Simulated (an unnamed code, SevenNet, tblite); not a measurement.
# Ladder of methods for the c axis length of chalcopyrite ZnGeP₂

Reference value: 10.74 Å (measured, temperature not stated, no zero-point or thermal correction; as tabulated in Rashkeev et al. (1999), arXiv:cond-mat/9809378).

```tsv
level (code)	value (Å)
GFN1-xTB (tblite)	10.847
SevenNet-0 (SevenNet)	10.844
LDA (unnamed code)	?
BLYP (unnamed code)	11.053
PBE (unnamed code)	10.844
PBEsol (unnamed code)	10.708
revPBE (unnamed code)	10.911
RPBE (unnamed code)	?
PBE-D3(BJ) (unnamed code)	10.711
PBEsol-D3(BJ) (unnamed code)	?
rVV10 (unnamed code)	?
HSE06 (unnamed code)	10.742
```

Q: Complete the blanks.

A: 
- LDA (unnamed code), value (Å): 10.625
- RPBE (unnamed code), value (Å): 10.937
- PBEsol-D3(BJ) (unnamed code), value (Å): 10.611
- rVV10 (unnamed code), value (Å): 10.897

Differences against the reference: GFN1-xTB +1.00 %, SevenNet-0 +0.97 %, LDA -1.07 %, BLYP +2.91 %, PBE +0.97 %, PBEsol -0.30 %, revPBE +1.59 %, RPBE +1.83 %, PBE-D3(BJ) -0.27 %, PBEsol-D3(BJ) -1.20 %, rVV10 +1.46 %, HSE06 +0.02 %.

The reference's temperature isn't stated, so close values are not ranked against it. Off by more than 1.75 % (a bound picked here): BLYP (+2.91 %), RPBE (+1.83 %).

The measured value isn't corrected to a static lattice, so vibrations enter the comparison. A static lattice is as a rule a little smaller than the measured one.  GFN1-xTB: the method was fitted mainly to molecules. GFN1-xTB: the run uses a supercell at the zone centre in place of a k mesh. Cutoffs and k meshes differ between the levels. The unnamed code's density-functional and Hartree–Fock values are scalar-relativistic unless marked +SOC, with PAW data made under PBE.

Machine-learned potentials (SevenNet-0) are trained on DFT data, which may include these solids.

Differences are worked out from the printed values.
